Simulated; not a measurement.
In plane-wave PAW r²SCAN, SrTiO₃ in the cubic perovskite structure (Pm-3m) relaxes to a = 3.908 Å. Sr has 12 nearest neighbours from 2.76 Å (cuboctahedral); Ti has 6 nearest neighbours from 1.95 Å (octahedral). Against the elements it lies at -3.42 eV/atom, with no fitted shifts.

The Kohn–Sham gap is 2.27 eV (indirect). The valence maximum lies at R and the conduction minimum at Γ. HSE06 on the same cell gives 3.32 eV. Gap from r²SCAN with spin–orbit coupling: 2.25 eV.

The bulk modulus is 1890 kbar. The relaxed-ion elastic constants in GPa are C11 = 352, C12 = 108, C44 = 122. The elastic constants imply a Debye temperature near 706 K. Perturbation theory gives ε∞ = 5.64. Born charges are Sr +2.52, Ti +7.14, O -3.22 e. The phonon dispersion is unstable, down to 93i cm⁻¹. Without the LO–TO term the highest mode at Γ lies at 535 cm⁻¹. Bader charges are Sr +1.63, Ti +2.34, O -1.32 e.

Measured, for comparison: gap (eV) 3.59 [indirect; static lattice; as given in Anna Miglio, Véronique Brousseau-Couture, Emile Godbout et al., npj Computational Materials (2020), arXiv:2011.12765] against 2.27 (2.25 with spin–orbit coupling); HSE06 3.32; a (Å) 3.890 [0 K or low temperature; 0 K; as given in D. I. Bilc, R. Orlando, R. Shaltaf et al., Physical Review B (2008), arXiv:0805.0753] against 3.908; ε∞ 5.20 [temperature not stated; as given in Aleksandr Pishtshev, Physica B Condensed Matter (2010), arXiv:1006.0353] against 5.64. The calculation is for a static lattice.

The cell was relaxed with r²SCAN under the symmetry of its start. The run is not spin-polarised. The references are the lowest solids computed at this level, not always the standard phases (solids in place of the gases). Scalar-relativistic: spin–orbit coupling is off unless named, which matters more the heavier the elements.

Potentials: the earlier of the program's two PAW sets. The files were generated under PBE; for other functionals the program regenerates the frozen cores, and for LDA and PBEsol the local potential too.
